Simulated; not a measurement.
**Tetradymite Bi2Te3: properties by level of theory**

Reference values: lattice constant a 4.386 Å (measured, temperature not stated, not corrected to a static lattice; as tabulated in Luo et al. (2012), arXiv:1308.1523); lattice parameter c 30.497 Å (measured, temperature not stated, not corrected to a static lattice; as tabulated in Luo et al. (2012), arXiv:1308.1523).

```csv
level (code),lattice constant a (Å),c axis length (Å)
PBEsol,4.381,30.310
revPBE,4.472,41.193
RPBE,4.486,39.141
rVV10,4.491,31.051
r²SCAN+rVV10,4.394,31.383
PBE0-D4,4.338,30.572
```

Differences from the reference values (errors of the level alone only where the reference is corrected to a static lattice):

| level | lattice constant a (%) | lattice parameter c (%) |
|---|---|---|
| PBEsol | -0.11 | -0.61 |
| revPBE | +1.96 | +35 |
| RPBE | +2.28 | +28 |
| rVV10 | +2.39 | +1.82 |
| r²SCAN+rVV10 | +0.18 | +2.91 |
| PBE0-D4 | -1.09 | +0.25 |

Nearest: lattice constant a, not ranked (reference at room or unstated temperature); lattice parameter c, not ranked (reference at room or unstated temperature).

Caveats: for a layered or molecular solid the relaxed cell lies over 5 % above the published volume, where the minimum can be shallow (revPBE, RPBE); the cell comes from a level without a dispersion term, which matters for the spacing of layers, chains or molecules (PBEsol, revPBE, RPBE). The program's density-functional and Hartree–Fock values are scalar-relativistic unless marked +SOC, with PAW data made under PBE.

Differences are worked out from the printed values.

Computed values are for the static lattice.

The program is an electronic-structure code.
